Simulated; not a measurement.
With DFT-PBEsol with PAW potentials, MgS in the rock salt structure (Fm-3m) relaxes to a = 5.182 Å. Mg has 6 nearest neighbours from 2.59 Å (octahedral); S has 6 nearest neighbours from 2.59 Å (octahedral). Its formation energy from the elements is -1.49 eV/atom, with no fitted shifts.

It is gapped at this level: 2.73 eV (indirect). The valence maximum lies at Γ and the conduction minimum at X (3 equivalent valleys). HSE06 on the same cell gives 3.83 eV. Electrons at the band edge weigh 0.29, 0.29, 0.53 mₑ (principal values).

An equation-of-state fit gives a bulk modulus of 781 kbar. The relaxed-ion elastic constants in GPa are C11 = 153, C12 = 40.9, C44 = 54.2. The elastic constants imply a Debye temperature near 574 K. Perturbation theory gives ε∞ = 5.53. Letting the ions move raises it to ε0 = 14.8. Born charges are Mg +2.31, S -2.31 e. The phonon dispersion is stable (no imaginary branch). Without the LO–TO term the highest mode at Γ lies at 243 cm⁻¹.

Measured, for comparison: a (Å) 5.188 [static lattice; 0 K; as given in Tamar Goldzak, Xiao Wang, Hong-Zhou Ye et al., The Journal of Chemical Physics (2022), arXiv:2208.04865] against 5.182; B₀ (GPa) 81.0 [static lattice; 0 K; as given in Tamar Goldzak, Xiao Wang, Hong-Zhou Ye et al., The Journal of Chemical Physics (2022), arXiv:2208.04865] against 78.1; ω_TO (cm⁻¹) 240 [temperature not stated; as given in Artem Chmeruk, Maribel Núñez-Valdez, Applied Physics A (2023), arXiv:2212.11645] against 243. The calculation is for a static lattice.

Symmetry was held in the PBEsol relaxation. The volume moved by -30 % from the start of the relaxation. The references are the lowest solids computed at this level, not always the standard phases.

Potentials: the later of the program's two PAW sets.
